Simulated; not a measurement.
# AlSiH (triplet): PBE, r2SCAN, PBE0, B3LYP over vertical spin and charge gaps and displaced geometries, cc-pVDZ

Aim: run AlSiH (triplet) with these functionals over vertical spin and charge gaps and displaced geometries, and hold them against the top wave-function level at the same points.

Method: cc-pVDZ, all electrons in the functionals; program: unnamed code, Gaussian basis.

To be run: PBE, r2SCAN, PBE0, B3LYP, at charge 0, triplet; charge 0, singlet; charge 0, quintet; charge 1, doublet; charge 1, quartet; displaced geometry v1; displaced geometry v2.

25 further runs of the same task are left out: 4 for a known fault of the program, 6 that didn't finish, 15 set aside as unsound or not needed. Runs told in other sessions of the task aren't counted.

### 1 What is computed

The geometry is a PBE0/def2-TZVP stationary point (not a proven minimum).

3 atoms, charge 0, spin multiplicity 3.

Atoms are counted from 1 here; the program's logs count them from 0.

Bond lengths: Si1–Al2 2.333 Å, Al2–H3 1.599 Å. Angles: Si1–Al2–H3 180.0°.

No dispersion term is added. B3LYP takes the VWN-RPA correlation.

The geometry shown and the zero of energy belong to the point charge 0, triplet. The yardstick, UCCSDT(Q), and other wave-function levels (R restricted, U unrestricted, valence and pair active spaces) come from earlier runs.

### 2 PBE, charge 0, triplet

Contents of in.yaml:

```yaml
crystal:
  periodic: [false, false, false]
  atoms:
    - {symbol: Si, position_ang: [0.000000, 0.000000, 2.088600]}
    - {symbol: Al, position_ang: [0.000000, 0.000000, -0.244867]}
    - {symbol: H, position_ang: [0.000000, 0.000000, -1.843733]}
basis:
  gaussian: {orbitals: cc-pVDZ}
magnetization: {spin_polarized: true, initial_magnetization: 2}
hamiltonian: {xc: {name: PBE}}
output: {orbitals: {seedname: orbitals}}
```

Launch:

```sh
$ dft run in.yaml --threads 1 --pin off --events-out ev --progress --plain --max-ram 2393MiB
```

The program printed, shortened:

```text
Functional definition: PBE
  name "PBE"
  cite "Perdew, Burke & Ernzerhof, Phys. Rev. Lett. 77, 3865 (1996) doi:10.1103/PhysRevLett.77.3865"
  parent pbe
[...]
409 factors; integrals over basis functions are off by at most 1.0e-3 eV
[...]
mean field -14480.16640944 eV, -532.1363005377 hartree, gradient 8.0e-5 eV, S^2 2.006460; 0 other end points of the search recorded, 0 dependent functions left out
reference -14480.16644345 eV, -532.1363017875 hartree; 15, 13 occupied and 26, 28 virtual orbitals, 409 factors
Total energy: -14480.16644345 eV, -532.1363017875 hartree
```

It took 1.1 s on 1 thread of Arm Neoverse V1, shared host.

From the report: ⟨S²⟩ of the determinant 2.006 (pure triplet: 2.00).

### 3 PBE, charge 0, singlet

Changes to in.yaml since step 2:

```diff
@@ -8,3 +8,3 @@
   gaussian: {orbitals: cc-pVDZ}
-magnetization: {spin_polarized: true, initial_magnetization: 2}
+magnetization: {spin_polarized: true, initial_magnetization: 0}
 hamiltonian: {xc: {name: PBE}}
```

Launched as before.

The program printed, shortened:

```text
Functional definition: PBE
  name "PBE"
  cite "Perdew, Burke & Ernzerhof, Phys. Rev. Lett. 77, 3865 (1996) doi:10.1103/PhysRevLett.77.3865"
  parent pbe
[...]
409 factors; integrals over basis functions are off by at most 1.0e-3 eV
[...]
mean field -14479.95568710 eV, -532.1285566346 hartree, gradient 2.4e-5 eV, S^2 1.007273; 10 other end points of the search recorded, 0 dependent functions left out
reference -14479.95571929 eV, -532.1285578176 hartree; 14, 14 occupied and 27, 27 virtual orbitals, 409 factors
Total energy: -14479.95571929 eV, -532.1285578176 hartree
```

It took 6 s on 1 thread of Arm Neoverse V1, shared host.

From the report: ⟨S²⟩ of the determinant 1.007 (pure singlet: 0.00). The determinant of PBE (⟨S²⟩ 1.01) is far from a pure spin state, so its energy mixes those of several spin states; that is harmless only where they are near-degenerate.

From charge 0, triplet: +0.211 eV.

### 4 PBE, charge 0, quintet

Changes to in.yaml since step 3:

```diff
@@ -8,3 +8,3 @@
   gaussian: {orbitals: cc-pVDZ}
-magnetization: {spin_polarized: true, initial_magnetization: 0}
+magnetization: {spin_polarized: true, initial_magnetization: 4}
 hamiltonian: {xc: {name: PBE}}
```

Same command.

The program printed, shortened:

```text
Functional definition: PBE
  name "PBE"
  cite "Perdew, Burke & Ernzerhof, Phys. Rev. Lett. 77, 3865 (1996) doi:10.1103/PhysRevLett.77.3865"
  parent pbe
[...]
409 factors; integrals over basis functions are off by at most 1.0e-3 eV
[...]
mean field -14477.22690169 eV, -532.0282756203 hartree, gradient 9.9e-6 eV, S^2 6.002794; 9 other end points of the search recorded, 0 dependent functions left out
reference -14477.22693653 eV, -532.0282769006 hartree; 16, 12 occupied and 25, 29 virtual orbitals, 409 factors
Total energy: -14477.22693653 eV, -532.0282769006 hartree
```

It took 3.4 s on 1 thread of Arm Neoverse V1, shared host.

From the report: ⟨S²⟩ of the determinant 6.003 (pure quintet: 6.00).

From charge 0, triplet: +2.940 eV.

### 5 PBE, charge 1, doublet

Changes to in.yaml since step 4:

```diff
@@ -8,3 +8,4 @@
   gaussian: {orbitals: cc-pVDZ}
-magnetization: {spin_polarized: true, initial_magnetization: 4}
+total_charge: 1
+magnetization: {spin_polarized: true, initial_magnetization: 1}
 hamiltonian: {xc: {name: PBE}}
```

Same command.

The program printed, shortened:

```text
Functional definition: PBE
  name "PBE"
  cite "Perdew, Burke & Ernzerhof, Phys. Rev. Lett. 77, 3865 (1996) doi:10.1103/PhysRevLett.77.3865"
  parent pbe
[...]
409 factors; integrals over basis functions are off by at most 1.0e-3 eV
[...]
mean field -14472.31577983 eV, -531.8477952209 hartree, gradient 4.9e-6 eV, S^2 0.753556; 9 other end points of the search recorded, 0 dependent functions left out
reference -14472.31581580 eV, -531.8477965428 hartree; 14, 13 occupied and 27, 28 virtual orbitals, 409 factors
Total energy: -14472.31581580 eV, -531.8477965428 hartree
```

It took 4.7 s on 1 thread of Arm Neoverse V1, shared host.

From the report: ⟨S²⟩ of the determinant 0.754 (pure doublet: 0.75).

From charge 0, triplet: +7.851 eV.

### 6 PBE, charge 1, quartet

Changes to in.yaml since step 5:

```diff
@@ -9,3 +9,3 @@
 total_charge: 1
-magnetization: {spin_polarized: true, initial_magnetization: 1}
+magnetization: {spin_polarized: true, initial_magnetization: 3}
 hamiltonian: {xc: {name: PBE}}
```

Launched as before.

The program printed, shortened:

```text
Functional definition: PBE
  name "PBE"
  cite "Perdew, Burke & Ernzerhof, Phys. Rev. Lett. 77, 3865 (1996) doi:10.1103/PhysRevLett.77.3865"
  parent pbe
[...]
409 factors; integrals over basis functions are off by at most 1.0e-3 eV
[...]
mean field -14471.82632793 eV, -531.8298081951 hartree, gradient 3.4e-5 eV, S^2 3.751064; 0 other end points of the search recorded, 0 dependent functions left out
reference -14471.82636624 eV, -531.8298096029 hartree; 15, 12 occupied and 26, 29 virtual orbitals, 409 factors
Total energy: -14471.82636624 eV, -531.8298096029 hartree
```

Wall time 0.99 s (1 thread of Arm Neoverse V1, shared host).

From the report: ⟨S²⟩ of the determinant 3.751 (pure quartet: 3.75).

From charge 0, triplet: +8.340 eV.

### 7 PBE, displaced geometry v1

Contents of in.yaml:

```yaml
crystal:
  periodic: [false, false, false]
  atoms:
    - {symbol: Si, position_ang: [-0.015433, -0.009008, 2.110240]}
    - {symbol: Al, position_ang: [-0.016266, -0.025151, -0.234380]}
    - {symbol: H, position_ang: [0.031698, 0.034159, -1.875860]}
basis:
  gaussian: {orbitals: cc-pVDZ}
magnetization: {spin_polarized: true, initial_magnetization: 2}
hamiltonian: {xc: {name: PBE}}
output: {orbitals: {seedname: orbitals}}
```

Same command.

The program printed, shortened:

```text
Functional definition: PBE
  name "PBE"
  cite "Perdew, Burke & Ernzerhof, Phys. Rev. Lett. 77, 3865 (1996) doi:10.1103/PhysRevLett.77.3865"
  parent pbe
[...]
409 factors; integrals over basis functions are off by at most 9.4e-4 eV
[...]
mean field -14480.17135642 eV, -532.1364823356 hartree, gradient 2.9e-5 eV, S^2 2.006397; 0 other end points of the search recorded, 0 dependent functions left out
reference -14480.17139027 eV, -532.1364835796 hartree; 15, 13 occupied and 26, 28 virtual orbitals, 409 factors
Total energy: -14480.17139027 eV, -532.1364835796 hartree
```

Wall time 1.1 s (1 thread of Arm Neoverse V1, shared host).

From the report: ⟨S²⟩ of the determinant 2.006 (pure triplet: 2.00).

From charge 0, triplet: -0.005 eV.

### 8 PBE, displaced geometry v2

Contents of in.yaml:

```yaml
crystal:
  periodic: [false, false, false]
  atoms:
    - {symbol: Si, position_ang: [0.084376, 0.005225, 2.083598]}
    - {symbol: Al, position_ang: [-0.080498, 0.013599, -0.238276]}
    - {symbol: H, position_ang: [-0.003878, -0.018825, -1.845322]}
basis:
  gaussian: {orbitals: cc-pVDZ}
magnetization: {spin_polarized: true, initial_magnetization: 2}
hamiltonian: {xc: {name: PBE}}
output: {orbitals: {seedname: orbitals}}
```

Same command.

The program printed, shortened:

```text
Functional definition: PBE
  name "PBE"
  cite "Perdew, Burke & Ernzerhof, Phys. Rev. Lett. 77, 3865 (1996) doi:10.1103/PhysRevLett.77.3865"
  parent pbe
[...]
409 factors; integrals over basis functions are off by at most 9.8e-4 eV
[...]
mean field -14480.16210572 eV, -532.1361423789 hartree, gradient 2.6e-5 eV, S^2 2.006489; 0 other end points of the search recorded, 0 dependent functions left out
reference -14480.16213973 eV, -532.1361436286 hartree; 15, 13 occupied and 26, 28 virtual orbitals, 409 factors
Total energy: -14480.16213973 eV, -532.1361436286 hartree
```

Run time: 1.2 s. Hardware: 1 thread of Arm Neoverse V1, shared host.

From the report: ⟨S²⟩ of the determinant 2.006 (pure triplet: 2.00).

From charge 0, triplet: +0.004 eV.

### 9 r2SCAN, charge 0, triplet

Contents of in.yaml:

```yaml
crystal:
  periodic: [false, false, false]
  atoms:
    - {symbol: Si, position_ang: [0.000000, 0.000000, 2.088600]}
    - {symbol: Al, position_ang: [0.000000, 0.000000, -0.244867]}
    - {symbol: H, position_ang: [0.000000, 0.000000, -1.843733]}
basis:
  gaussian: {orbitals: cc-pVDZ}
magnetization: {spin_polarized: true, initial_magnetization: 2}
hamiltonian: {xc: {name: r2SCAN}}
```

Same command.

The program printed, shortened:

```text
Functional definition: r2SCAN
  name "r2SCAN"
  cite "Furness, Kaplan, Ning, Perdew & Sun, J. Phys. Chem. Lett. 11, 8208 (2020) doi:10.1021/acs.jpclett.0c02405"
  cite "Furness, Kaplan, Ning, Perdew & Sun, J. Phys. Chem. Lett. 11, 9248 (2020) doi:10.1021/acs.jpclett.0c03077"
  parent r2scan
[...]
409 factors; integrals over basis functions are off by at most 1.0e-3 eV
[...]
mean field -14486.35410616 eV, -532.3636941977 hartree, gradient 5.2e-5 eV, S^2 2.015772; 0 other end points of the search recorded, 0 dependent functions left out
reference -14486.35411911 eV, -532.3636946737 hartree; 15, 13 occupied and 26, 28 virtual orbitals, 409 factors
Total energy: -14486.35411911 eV, -532.3636946737 hartree
```

Wall time 2.5 s (1 thread of Arm Neoverse V1, shared host).

From the report: ⟨S²⟩ of the determinant 2.016 (pure triplet: 2.00).

### 10 r2SCAN, charge 0, singlet

Changes to in.yaml since step 9:

```diff
@@ -8,3 +8,3 @@
   gaussian: {orbitals: cc-pVDZ}
-magnetization: {spin_polarized: true, initial_magnetization: 2}
+magnetization: {spin_polarized: true, initial_magnetization: 0}
 hamiltonian: {xc: {name: r2SCAN}}
```

The command is unchanged.

The program printed, shortened:

```text
Functional definition: r2SCAN
  name "r2SCAN"
  cite "Furness, Kaplan, Ning, Perdew & Sun, J. Phys. Chem. Lett. 11, 8208 (2020) doi:10.1021/acs.jpclett.0c02405"
  cite "Furness, Kaplan, Ning, Perdew & Sun, J. Phys. Chem. Lett. 11, 9248 (2020) doi:10.1021/acs.jpclett.0c03077"
  parent r2scan
[...]
409 factors; integrals over basis functions are off by at most 1.0e-3 eV
[...]
mean field -14486.20074570 eV, -532.3580583050 hartree, gradient 1.9e-5 eV, S^2 1.014434; 11 other end points of the search recorded, 0 dependent functions left out
reference -14486.20075822 eV, -532.3580587650 hartree; 14, 14 occupied and 27, 27 virtual orbitals, 409 factors
Total energy: -14486.20075822 eV, -532.3580587650 hartree
```

Wall time 16 s (1 thread of Arm Neoverse V1, shared host).

From the report: ⟨S²⟩ of the determinant 1.014 (pure singlet: 0.00). The determinant of r2SCAN (⟨S²⟩ 1.01) is far from a pure spin state, so its energy mixes those of several spin states; that is harmless only where they are near-degenerate.

From charge 0, triplet: +0.153 eV.

### 11 r2SCAN, charge 0, quintet

Changes to in.yaml since step 10:

```diff
@@ -8,3 +8,4 @@
   gaussian: {orbitals: cc-pVDZ}
-magnetization: {spin_polarized: true, initial_magnetization: 0}
+magnetization: {spin_polarized: true, initial_magnetization: 4}
 hamiltonian: {xc: {name: r2SCAN}}
+output: {forces: true}
```

Same command.

The program printed:

```text
Functional definition: r2SCAN
  name "r2SCAN"
  cite "Furness, Kaplan, Ning, Perdew & Sun, J. Phys. Chem. Lett. 11, 8208 (2020) doi:10.1021/acs.jpclett.0c02405"
  cite "Furness, Kaplan, Ning, Perdew & Sun, J. Phys. Chem. Lett. 11, 9248 (2020) doi:10.1021/acs.jpclett.0c03077"
  parent r2scan
  parameter k0 = 0.174
  parameter k1 = 0.065
  parameter a1 = 4.9479
  exchange = r2scan_x(k0 = k0, k1 = k1, a1 = a1)
  correlation = r2scan_c
409 factors; integrals over basis functions are off by at most 1.0e-3 eV
mean field evaluation 1: about -14482.4514 eV, gradient 7.5e0 eV
mean field evaluation 2: about -14482.6773 eV, gradient 7.9e0 eV
mean field evaluation 4: about -14483.5620 eV, gradient 1.5e0 eV
mean field evaluation 8: about -14483.5987 eV, gradient 7.0e-2 eV
mean field evaluation 16: about -14483.5989 eV, gradient 1.1e-4 eV
mean field evaluation 32: about -14483.5989 eV, gradient 8.6e-6 eV
mean field evaluation 64: about -14483.2328 eV, gradient 5.0e0 eV
mean field -14483.59888998 eV, -532.2624418708 hartree, gradient 4.5e-5 eV, S^2 6.007567; 8 other end points of the search recorded, 0 dependent functions left out
the calculation of the forces begins
reference -14483.59890290 eV, -532.2624423456 hartree; 16, 12 occupied and 25, 29 virtual orbitals, 409 factors
Total energy: -14483.59890290 eV, -532.2624423456 hartree
Atom 0 at     0.000000     0.000000     2.088600 Å, force     0.000000    -0.000000     0.985323 eV/Å
Atom 1 at     0.000000     0.000000    -0.244867 Å, force    -0.000000     0.000000    -1.353088 eV/Å
Atom 2 at     0.000000     0.000000    -1.843733 Å, force     0.000000    -0.000000     0.367765 eV/Å
Dipole moment:    -0.000000     0.000000     0.194175 e Å
```

It took 10 s on 1 thread of Arm Neoverse V1, shared host.

From the report: ⟨S²⟩ of the determinant 6.008 (pure quintet: 6.00).

From charge 0, triplet: +2.755 eV.

### 12 r2SCAN, charge 1, doublet

Changes to in.yaml since step 11:

```diff
@@ -8,3 +8,4 @@
   gaussian: {orbitals: cc-pVDZ}
-magnetization: {spin_polarized: true, initial_magnetization: 4}
+total_charge: 1
+magnetization: {spin_polarized: true, initial_magnetization: 1}
 hamiltonian: {xc: {name: r2SCAN}}
```

Same command.

The program printed:

```text
Functional definition: r2SCAN
  name "r2SCAN"
  cite "Furness, Kaplan, Ning, Perdew & Sun, J. Phys. Chem. Lett. 11, 8208 (2020) doi:10.1021/acs.jpclett.0c02405"
  cite "Furness, Kaplan, Ning, Perdew & Sun, J. Phys. Chem. Lett. 11, 9248 (2020) doi:10.1021/acs.jpclett.0c03077"
  parent r2scan
  parameter k0 = 0.174
  parameter k1 = 0.065
  parameter a1 = 4.9479
  exchange = r2scan_x(k0 = k0, k1 = k1, a1 = a1)
  correlation = r2scan_c
409 factors; integrals over basis functions are off by at most 1.0e-3 eV
mean field evaluation 1: about -14477.7539 eV, gradient 7.8e0 eV
mean field evaluation 2: about -14478.2116 eV, gradient 4.1e0 eV
mean field evaluation 4: about -14478.3701 eV, gradient 4.2e-1 eV
mean field evaluation 8: about -14478.3688 eV, gradient 5.1e-3 eV
mean field evaluation 16: about -14478.4016 eV, gradient 3.2e-1 eV
mean field evaluation 32: about -14478.3688 eV, gradient 1.3e-5 eV
mean field evaluation 64: about -14477.5671 eV, gradient 8.2e-1 eV
mean field -14478.41982622 eV, -532.0721147881 hartree, gradient 1.4e-5 eV, S^2 1.130494; 13 other end points of the search recorded, 0 dependent functions left out
the calculation of the forces begins
reference -14478.41983950 eV, -532.0721152761 hartree; 14, 13 occupied and 27, 28 virtual orbitals, 409 factors
WARN: the results are in doubt because the forces break the atoms' symmetry
Total energy: -14478.41983950 eV, -532.0721152761 hartree
Atom 0 at     0.000000     0.000000     2.088600 Å, force    -0.006370    -0.000000     1.601046 eV/Å
Atom 1 at     0.000000     0.000000    -0.244867 Å, force     0.015667     0.000000    -1.881387 eV/Å
Atom 2 at     0.000000     0.000000    -1.843733 Å, force    -0.009297    -0.000000     0.280342 eV/Å
Dipole moment:     0.005573     0.000000    -0.268392 e Å
In doubt: the forces break the atoms' symmetry
```

Wall time 13 s (1 thread of Arm Neoverse V1, shared host).

From the report: ⟨S²⟩ of the determinant 1.130 (pure doublet: 0.75). Mind the lines of doubt at the end of the log.

From charge 0, triplet: +7.934 eV.

(Continued in part 2 of 3.)
